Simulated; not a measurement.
# Al₂H (quartet): one geometry, many settings

What do other methods and options give for Al₂H (quartet) at this geometry, and how long do they take?

The runs use an electronic-structure code, Gaussian basis; the settings change from run to run.

22 further runs of the same task are left out: 9 that didn't finish, 13 set aside as unsound or not needed.

## (1) What is computed

The geometry is a PBE0/def2-TZVP stationary point (not a proven minimum).

3 atoms, charge 0, spin multiplicity 4.

Atoms are counted from 1 here; the program's logs count them from 0.

Bond lengths: Al1–Al2 2.360 Å, Al1–H3 1.583 Å. Angles: Al2–Al1–H3 180.0°.

## (2) CCSDT(Q)/B on UHF/STO-3G

Contents of in.yaml:

```yaml
crystal:
  periodic: [false, false, false]
  atoms:
    - {symbol: Al, position_ang: [0.000000, 0.000000, 0.259056]}
    - {symbol: Al, position_ang: [0.000000, 0.000000, -2.101360]}
    - {symbol: H, position_ang: [0.000000, 0.000000, 1.842303]}
basis:
  gaussian: {orbitals: STO-3G}
magnetization: {spin_polarized: true, initial_magnetization: 3}
correlation: {method: ccsdt_q_b, electrons: valence}
scf: {lower_state_search: light}
```

Run with:

```sh
dft run in.yaml --threads 1 --pin off --events-out ev --progress --plain --max-ram 2393MiB
```

The log of the run:

```text
Functional definition: HF
  name "HF"
  cite "Fock, Z. Phys. 61, 126 (1930) doi:10.1007/BF01340294"
  parent pbe
  exchange = exact_x
  correlation = 0
304 factors; integrals over basis functions are off by at most 2.7e-8 eV
mean field evaluation 1: about -13014.7303 eV, gradient 5.8e0 eV
mean field evaluation 2: about -13014.7353 eV, gradient 5.8e0 eV
mean field evaluation 4: about -13015.5137 eV, gradient 1.9e0 eV
mean field evaluation 8: about -13015.6704 eV, gradient 2.1e-1 eV
mean field evaluation 16: about -13015.6800 eV, gradient 2.1e-4 eV
mean field evaluation 32: about -13015.3114 eV, gradient 3.1e0 eV
mean field evaluation 64: about -13012.4689 eV, gradient 3.1e0 eV
mean field evaluation 96: about -13014.4552 eV, gradient 4.7e0 eV
mean field evaluation 128: about -13014.5492 eV, gradient 7.2e-1 eV
mean field evaluation 160: about -13012.3259 eV, gradient 3.5e-3 eV
mean field -13015.88231316 eV, -478.3248525268 hartree, gradient 6.3e-7 eV, S^2 3.773920; 3 other end points of the search recorded, 0 dependent functions left out
determinant -13015.88231316 eV, -478.3248525268 hartree, with singles and doubles -13018.08533472 eV, -478.4058120756 hartree
determinant -13015.67996509 eV, -478.3174163725 hartree, with singles and doubles -13018.07302912 eV, -478.4053598535 hartree
determinant -13014.57685644 eV, -478.2768778772 hartree, with singles and doubles -13015.78701508 eV, -478.3213503867 hartree
determinant -13015.88231316 eV, -478.3248525268 hartree, with singles and doubles -13018.08362808 eV, -478.4057493578 hartree
determinant -13015.67996509 eV, -478.3174163725 hartree, with singles and doubles -13018.07330271 eV, -478.4053699076 hartree
10 core orbitals not correlated: weight in the atoms' cores, before any rotation towards them, 0.999 or more for the frozen orbitals, at most 0.000 for the correlated occupied ones
reference -13015.67996509 eV, -478.3174163725 hartree; 5, 2 occupied and 4, 7 virtual orbitals, 304 factors
second order -1.73535284 eV of doubles, -0.00000000 eV of singles
cycle   1  -2.06006224 eV  change   -4.6e-1 eV  update   8.6e-2
cycle   2  -2.38521749 eV  change   -3.3e-1 eV  update   4.5e-2
cycle   3  -2.44000878 eV  change   -5.5e-2 eV  update   1.8e-2
cycle   4  -2.46463845 eV  change   -2.5e-2 eV  update   8.9e-3
cycle   5  -2.46787405 eV  change   -3.2e-3 eV  update   4.5e-3
cycle   6  -2.46363346 eV  change    4.2e-3 eV  update   1.8e-3
cycle   7  -2.46374335 eV  change   -1.1e-4 eV  update   6.6e-4
cycle   8  -2.46405620 eV  change   -3.1e-4 eV  update   2.4e-4
cycle   9  -2.46369359 eV  change    3.6e-4 eV  update   9.6e-5
cycle  10  -2.46377833 eV  change   -8.5e-5 eV  update   4.3e-5
cycle  11  -2.46377262 eV  change    5.7e-6 eV  update   1.8e-5
cycle  12  -2.46377781 eV  change   -5.2e-6 eV  update   8.4e-6
cycle  13  -2.46377576 eV  change    2.1e-6 eV  update   3.0e-6
cycle  14  -2.46377744 eV  change   -1.7e-6 eV  update   1.2e-6
cycle  15  -2.46377769 eV  change   -2.5e-7 eV  update   4.5e-7
perturbative correction -0.01592044 eV, -0.0005850654 hartree
WARN: these amplitudes may be one of several solutions (largest doubles amplitude 0.20, level shift 1.16 eV)
Total energy: -13018.15966322 eV, -478.4085435979 hartree
```

Wall time 1.7 s (1 thread of Arm Neoverse V1, shared host).

From the report: ⟨S²⟩ of the determinant 3.767 (pure quartet: 3.75); correlation -2.4797 eV; T1 0.036; largest double amplitude 0.20. The report flags that the cluster equations may have other roots.

## (3) MP2 on UHF/6-31G

Edit in.yaml of step 2 so:

```diff
@@ -7,5 +7,4 @@
 basis:
-  gaussian: {orbitals: STO-3G}
+  gaussian: {orbitals: 6-31G, fitting: {mean_field: def2-universal-jkfit}}
 magnetization: {spin_polarized: true, initial_magnetization: 3}
-correlation: {method: ccsdt_q_b, electrons: valence}
-scf: {lower_state_search: light}
+correlation: {method: mp2, electrons: outside_noble_gas}
```

Launched as before.

The log of the run:

```text
Functional definition: HF
  name "HF"
  cite "Fock, Z. Phys. 61, 126 (1930) doi:10.1007/BF01340294"
  parent pbe
  exchange = exact_x
  correlation = 0
274 factors; integrals over basis functions are off by at most 9.1e-2 eV
mean field evaluation 1: about -13177.1732 eV, gradient 5.3e0 eV
mean field evaluation 2: about -13177.8004 eV, gradient 2.6e0 eV
mean field evaluation 4: about -13178.0940 eV, gradient 8.6e-1 eV
mean field evaluation 8: about -13178.1494 eV, gradient 1.6e-5 eV
mean field evaluation 16: about -13178.1325 eV, gradient 3.0e-1 eV
mean field -13178.14935920 eV, -484.2880564802 hartree, gradient 1.8e-6 eV, S^2 3.761425; 2 other end points of the search recorded, 0 dependent functions left out
10 core orbitals not correlated: weight in the atoms' cores, before any rotation towards them, 1.000 or more for the frozen orbitals, at most 0.000 for the correlated occupied ones
reference -13178.14935920 eV, -484.2880564802 hartree; 5, 2 occupied and 13, 16 virtual orbitals, 274 factors
second order -1.27652803 eV of doubles, -0.00000000 eV of singles
Total energy: -13179.42588723 eV, -484.3349680201 hartree
```

Run time: 0.18 s. Hardware: 1 thread of Arm Neoverse V1, shared host.

From the report: ⟨S²⟩ of the determinant 3.761 (pure quartet: 3.75).

## (4) BCCD(T) on ROHF/6-31G

Contents of in.yaml:

```yaml
crystal:
  periodic: [false, false, false]
  atoms:
    - {symbol: Al, position_ang: [0.000000, 0.000000, 0.259056]}
    - {symbol: Al, position_ang: [0.000000, 0.000000, -2.101360]}
    - {symbol: H, position_ang: [0.000000, 0.000000, 1.842303]}
basis:
  gaussian: {orbitals: 6-31G}
magnetization: {spin_polarized: false, initial_magnetization: 3}
correlation: {method: bccd_t, electrons: all, diis_vectors: 4}
output: {forces: true}
```

Launched as before.

The log of the run:

```text
Functional definition: HF
  name "HF"
  cite "Fock, Z. Phys. 61, 126 (1930) doi:10.1007/BF01340294"
  parent pbe
  exchange = exact_x
  correlation = 0
308 factors; integrals over basis functions are off by at most 1.4e-4 eV
mean field evaluation 1: about -13177.1543 eV, gradient 5.6e0 eV
mean field evaluation 2: about -13177.1653 eV, gradient 5.7e0 eV
mean field evaluation 4: about -13177.9802 eV, gradient 1.3e0 eV
mean field evaluation 8: about -13178.0957 eV, gradient 2.8e-1 eV
mean field evaluation 16: about -13177.7860 eV, gradient 2.4e0 eV
mean field evaluation 32: about -13176.1335 eV, gradient 1.1e0 eV
mean field evaluation 64: about -13173.0535 eV, gradient 1.6e-1 eV
mean field evaluation 96: about -13175.9128 eV, gradient 2.5e0 eV
mean field evaluation 128: about -13175.2022 eV, gradient 4.4e-1 eV
mean field -13178.09912300 eV, -484.2862103338 hartree, gradient 2.7e-6 eV, S^2 3.750000; 5 other end points of the search recorded, 0 dependent functions left out
mean field evaluation 160: about -13178.0070 eV, gradient 9.3e-1 eV
determinant -13178.09912300 eV, -484.2862103338 hartree, with singles and doubles -13180.16758357 eV, -484.3622248578 hartree
determinant -13176.14168618 eV, -484.2142758573 hartree, with singles and doubles -13177.81794917 eV, -484.2758773861 hartree
determinant -13175.19723662 eV, -484.1795679763 hartree, with singles and doubles -13177.58609382 eV, -484.2673568592 hartree
determinant -13174.62896142 eV, -484.1586842478 hartree, with singles and doubles -13176.69177752 eV, -484.2344913415 hartree
reference -13178.09912300 eV, -484.2862103338 hartree; 15, 12 occupied and 13, 16 virtual orbitals, 308 factors
second order -1.47788910 eV of doubles, -0.02400997 eV of singles
cycle   1  -2.07308607 eV  change   -4.6e-3 eV  update   9.7e-3
cycle   2  -2.06832545 eV  change    4.8e-3 eV  update   4.0e-3
cycle   3  -2.06637722 eV  change    1.9e-3 eV  update   2.4e-3
cycle   4  -2.06705246 eV  change   -6.8e-4 eV  update   1.1e-3
cycle   5  -2.06759446 eV  change   -5.4e-4 eV  update   4.3e-4
cycle   6  -2.06766929 eV  change   -7.5e-5 eV  update   1.2e-4
cycle   7  -2.06770180 eV  change   -3.3e-5 eV  update   4.5e-5
cycle   8  -2.06771317 eV  change   -1.1e-5 eV  update   2.0e-5
cycle   9  -2.06771801 eV  change   -4.8e-6 eV  update   7.6e-6
cycle  10  -2.06771936 eV  change   -1.3e-6 eV  update   3.3e-6
cycle  11  -2.06771940 eV  change   -4.4e-8 eV  update   1.6e-6
cycle  12  -2.06771940 eV  change   -3.4e-9 eV  update   8.0e-7
cycle  13  -2.06771931 eV  change    9.2e-8 eV  update   3.5e-7
perturbative correction -0.05770191 eV, -0.0021205061 hartree
the calculation of the forces begins
Total energy: -13180.22454422 eV, -484.3643181231 hartree
Atom 0 at     0.000000     0.000000     0.259056 Å, force    -0.000000     0.000000     0.357923 eV/Å
Atom 1 at     0.000000     0.000000    -2.101360 Å, force    -0.000000     0.000000    -0.851679 eV/Å
Atom 2 at     0.000000     0.000000     1.842303 Å, force     0.000000     0.000000     0.493756 eV/Å
Dipole moment:     0.000000     0.000000    -0.086061 e Å
```

It took 4.5 s on 1 thread of Arm Neoverse V1, shared host.

From the report: correlation -2.1254 eV; largest double amplitude 0.10.

## (5) CASSCF(13,9)/6-31G

Edit in.yaml of step 4 so:

```diff
@@ -9,3 +9,3 @@
 magnetization: {spin_polarized: false, initial_magnetization: 3}
-correlation: {method: bccd_t, electrons: all, diis_vectors: 4}
-output: {forces: true}
+correlation: {active_space: {window: {electrons: 13, orbitals: 9}, states: [{multiplicity: 4, weights: [1, 1, 1]}]}}
+accuracy: high
```

Same command.

The log of the run:

```text
Functional definition: HF
  name "HF"
  cite "Fock, Z. Phys. 61, 126 (1930) doi:10.1007/BF01340294"
  parent pbe
  exchange = exact_x
  correlation = 0
571 factors; integrals over basis functions are off by at most 2.6e-9 eV
mean field evaluation 1: about -13177.1531 eV, gradient 5.6e0 eV
mean field evaluation 2: about -13177.1649 eV, gradient 5.7e0 eV
mean field evaluation 4: about -13177.9803 eV, gradient 1.3e0 eV
mean field evaluation 8: about -13178.0958 eV, gradient 2.8e-1 eV
mean field evaluation 16: about -13178.0992 eV, gradient 1.7e-8 eV
mean field -13178.09924064 eV, -484.2862146570 hartree, gradient 1.7e-8 eV, S^2 3.750000; 2 other end points of the search recorded, 0 dependent functions left out
reference -13178.09924064 eV, -484.2862146570 hartree; 15, 12 occupied and 13, 16 virtual orbitals, 571 factors
state -13178.28960441 eV, -484.2932103966 hartree
state -13176.20941010 eV, -484.2167646656 hartree
state -13175.76161378 eV, -484.2003084545 hartree
Total energy: -13176.75354276 eV, -484.2367611722 hartree
```

Wall time 3.2 s (1 thread of Arm Neoverse V1, shared host).

From the report: 1,134 determinants; active occupations (of the averaged states) 2.00, 2.00, 2.00, 2.00, 1.93, 1.05, 0.72, 0.67, 0.63.

## (6) BCCD(T) on ROHF/def2-mTZVP

Contents of in.yaml:

```yaml
crystal:
  periodic: [false, false, false]
  atoms:
    - {symbol: Al, position_ang: [0.000000, 0.000000, 0.259056]}
    - {symbol: Al, position_ang: [0.000000, 0.000000, -2.101360]}
    - {symbol: H, position_ang: [0.000000, 0.000000, 1.842303]}
basis:
  gaussian: {orbitals: def2-mTZVP}
magnetization: {spin_polarized: false, initial_magnetization: 3}
correlation: {method: bccd_t, electrons: outside_noble_gas}
output: {forces: true}
```

The command is unchanged.

The log of the run:

```text
Functional definition: HF
  name "HF"
  cite "Fock, Z. Phys. 61, 126 (1930) doi:10.1007/BF01340294"
  parent pbe
  exchange = exact_x
  correlation = 0
421 factors; integrals over basis functions are off by at most 9.7e-4 eV
mean field evaluation 1: about -13178.2456 eV, gradient 6.2e0 eV
mean field evaluation 2: about -13178.3620 eV, gradient 6.7e0 eV
mean field evaluation 4: about -13179.2199 eV, gradient 1.5e0 eV
mean field evaluation 8: about -13179.3211 eV, gradient 5.7e-1 eV
mean field evaluation 16: about -13179.3508 eV, gradient 1.2e-6 eV
mean field evaluation 32: about -13179.3330 eV, gradient 4.3e-1 eV
mean field evaluation 64: about -13177.3731 eV, gradient 4.8e-1 eV
mean field evaluation 96: about -13174.1903 eV, gradient 1.1e1 eV
mean field evaluation 128: about -13176.0834 eV, gradient 4.5e-4 eV
mean field evaluation 160: about -13177.3755 eV, gradient 5.4e-4 eV
mean field evaluation 192: about -13176.4732 eV, gradient 1.1e-1 eV
mean field evaluation 224: about -13176.0760 eV, gradient 2.9e-1 eV
mean field -13179.35081572 eV, -484.3322091929 hartree, gradient 4.8e-6 eV, S^2 3.750000; 7 other end points of the search recorded, 0 dependent functions left out
mean field evaluation 256: about -13179.4190 eV, gradient 3.7e-4 eV
determinant -13179.35081572 eV, -484.3322091929 hartree, with singles and doubles -13181.84080633 eV, -484.4237146599 hartree
determinant -13177.37550170 eV, -484.2596177414 hartree, with singles and doubles -13179.57276570 eV, -484.3403657042 hartree
determinant -13176.47373607 eV, -484.2264784659 hartree, with singles and doubles -13179.27521067 eV, -484.3294307584 hartree
determinant -13176.08343715 eV, -484.2121352451 hartree, with singles and doubles -13178.66794356 eV, -484.3071141040 hartree
10 core orbitals not correlated: weight in the atoms' cores, before any rotation towards them, 1.000 or more for the frozen orbitals, at most 0.000 for the correlated occupied ones
reference -13179.35081572 eV, -484.3322091929 hartree; 5, 2 occupied and 32, 35 virtual orbitals, 421 factors
second order -1.86471717 eV of doubles, -0.02824149 eV of singles
cycle   1  -2.49079370 eV  change   -1.0e-1 eV  update   2.1e-2
cycle   2  -2.49857196 eV  change   -7.8e-3 eV  update   9.0e-3
cycle   3  -2.50116916 eV  change   -2.6e-3 eV  update   5.5e-3
cycle   4  -2.50334758 eV  change   -2.2e-3 eV  update   3.2e-3
cycle   5  -2.50302334 eV  change    3.2e-4 eV  update   9.4e-4
cycle   6  -2.50292465 eV  change    9.9e-5 eV  update   2.8e-4
cycle   7  -2.50299632 eV  change   -7.2e-5 eV  update   1.0e-4
cycle   8  -2.50299981 eV  change   -3.5e-6 eV  update   4.0e-5
cycle   9  -2.50299619 eV  change    3.6e-6 eV  update   1.5e-5
cycle  10  -2.50299674 eV  change   -5.5e-7 eV  update   4.8e-6
cycle  11  -2.50299712 eV  change   -3.8e-7 eV  update   1.4e-6
cycle  12  -2.50299740 eV  change   -2.9e-7 eV  update   5.3e-7
cycle  13  -2.50299745 eV  change   -4.9e-8 eV  update   2.4e-7
perturbative correction -0.11311608 eV, -0.0041569394 hartree
the calculation of the forces begins
Total energy: -13181.96692926 eV, -484.4283495921 hartree
Atom 0 at     0.000000     0.000000     0.259056 Å, force    -0.000000     0.000000     0.035113 eV/Å
Atom 1 at     0.000000     0.000000    -2.101360 Å, force    -0.000000     0.000000    -0.199730 eV/Å
Atom 2 at     0.000000     0.000000     1.842303 Å, force     0.000000    -0.000000     0.164617 eV/Å
Dipole moment:     0.000000    -0.000000    -0.055236 e Å
```

It took 3.6 s on 1 thread of Arm Neoverse V1, shared host.

From the report: correlation -2.6161 eV; largest double amplitude 0.09.

## (7) All runs side by side

Where basis and cores are those of an earlier FCI/6-31G run (-13180.0752 eV), and the state is the same kind, the miss against it is given. † marks a result that the program doubts.

```
                                      level         correlated  functions  energy (eV)  from FCI (meV)    time
                 CCSDT(Q)/B on UHF/STO-3G †            valence         19  -13018.1597                   1.7 s
                           MP2 on UHF/6-31G  outside noble gas         28  -13179.4259           649.3  0.18 s
                      BCCD(T) on ROHF/6-31G                all         28  -13180.2245                   4.5 s
CASSCF(13,9)/6-31G (mean of several states)                            28  -13176.7535                   3.2 s
                 BCCD(T) on ROHF/def2-mTZVP  outside noble gas         47  -13181.9669                   3.6 s
```

## (8) Results

```
quantity                         value
    runs                             5
quickest      MP2 on UHF/6-31G, 0.18 s
 slowest  BCCD(T) on ROHF/6-31G, 4.5 s
```

In words: Total energies in different bases, with other cores or another treatment of relativity can't be set against each other. BCCD(T) on ROHF/6-31G took 25 times as long as MP2 on UHF/6-31G; the jobs differ in more than the method.
